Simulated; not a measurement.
A calculation on 1T (CdI2-type) PtSe2 returned lattice constant a 3.725 Å, lattice parameter c 5.376 Å, equilibrium volume per atom 21.54 Å³/atom.

For reference: lattice constant a 3.727 Å (measured, temperature not stated, not corrected to a static lattice; as tabulated in Björkman (2014), arXiv:1406.2436); lattice parameter c 5.074 Å (measured, temperature not stated, zero-point anharmonic expansion removed (computed with revB86b-DF2); no thermal correction; as tabulated in Björkman (2014), arXiv:1406.2436).

Q: Which level of theory produced these numbers?
(A) r²SCAN+SOC
(B) r²SCAN-D4
(C) r²SCAN
(D) rVV10

A: B, r²SCAN-D4

The others give: rVV10 3.826 Å, 5.150 Å, 21.76 Å³/atom; r²SCAN 3.717 Å, 5.831 Å, 23.26 Å³/atom; r²SCAN+SOC 3.716 Å, 5.845 Å, 23.30 Å³/atom.

Unless a cell is named, each level is at its own relaxed cell (r²SCAN 23.26, r²SCAN+SOC 23.30, r²SCAN-D4 21.54, rVV10 21.76 Å³/atom).

Caveats: for a layered or molecular solid the relaxed cell lies over 5 % above the published volume, where the minimum can be shallow (all four levels); the cell comes from a level without a dispersion term, which matters for the spacing of layers, chains or molecules (r²SCAN, r²SCAN+SOC). The program's density-functional and Hartree–Fock values are scalar-relativistic unless marked +SOC, with PAW data made under PBE.
